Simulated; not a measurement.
**fcc Ir, work function of the (111) face**

Reference value: 5.78 eV (measured, temperature not stated; as tabulated in Tran et al. (2019), arXiv:1902.07811).

```
level (code)     value (eV)
---------------  ----------
LDA           5.84
PBE            [?]
PBEsol        5.62
r²SCAN        5.53
```

Problem. Some entries are withheld; supply them.

Solution. 
- PBE, value (eV): 5.50

Differences against the reference: LDA +0.060 eV, PBE -0.28 eV, PBEsol -0.16 eV, r²SCAN -0.25 eV.

Once the reference is moved by up to 0.10 eV (a margin picked here for doubts on the reference and the settings, and for temperature and zero-point motion) and values within 0.033 eV count as equal, the nearest can be LDA (+0.060 eV) or PBEsol (-0.16 eV).

Density-functional levels without +SOC have no spin–orbit coupling. Computed faces are unreconstructed. Each level is taken at its own relaxed cell. The program's density-functional and Hartree–Fock values are scalar-relativistic unless marked +SOC, with PAW data made under PBE.

Differences are worked out from the printed values.
